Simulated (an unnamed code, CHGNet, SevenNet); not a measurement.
Ladder of methods for the elastic constant C11 of hcp Sc

Reference value: 99 GPa (measured, temperature not stated, not corrected to a static lattice; as tabulated in Mehl and Papaconstantopoulos (1996), arXiv:mtrl-th/9602003).

| level (code) | value (GPa) | cell (Å³/atom) |
|---|---|---|
| CHGNet-r²SCAN (CHGNet) | 57.7 | 25.21 |
| SevenNet-0 (SevenNet) | ___ | 24.64 |
| SevenNet-l3i5 (SevenNet) | 94.9 | 24.72 |
| LDA (unnamed code) | ___ | 22.53 |
| PBE (unnamed code) | 101 | 24.65 |
| PBEsol (unnamed code) | 107 | 23.65 |
| r²SCAN (unnamed code) | 99.6 | 24.92 |
| HSE06 (unnamed code) | 98.1 | 25.25 |

Problem. Some entries are withheld; supply them.

Solution. 
- SevenNet-0 (SevenNet), value (GPa): 64.9
- LDA (unnamed code), value (GPa): 114

Differences against the reference: CHGNet-r²SCAN -42 %, SevenNet-0 -34 %, SevenNet-l3i5 -4.1 %, LDA +15.2 %, PBE +2.0 %, PBEsol +8.1 %, r²SCAN +0.6 %, HSE06 -0.9 %.

The reference's temperature isn't stated, so close values are not ranked against it. Off by more than 25 % (a bound picked here): CHGNet-r²SCAN (-42 %), SevenNet-0 (-34 %).

The measured value isn't corrected to a static lattice, so vibrations enter the comparison. A static lattice is as a rule stiffer than a warm one, by over a tenth in soft solids.  HSE06: hybrids on metals are sensitive to the k mesh. Each level is taken at its own relaxed cell. Cutoffs and k meshes differ between the levels. The unnamed code's density-functional and Hartree–Fock values are scalar-relativistic unless marked +SOC, with PAW data made under PBE.

Machine-learned potentials (CHGNet-r²SCAN, SevenNet-0, SevenNet-l3i5) are trained on DFT data, which may include these solids.

Differences are worked out from the printed values.
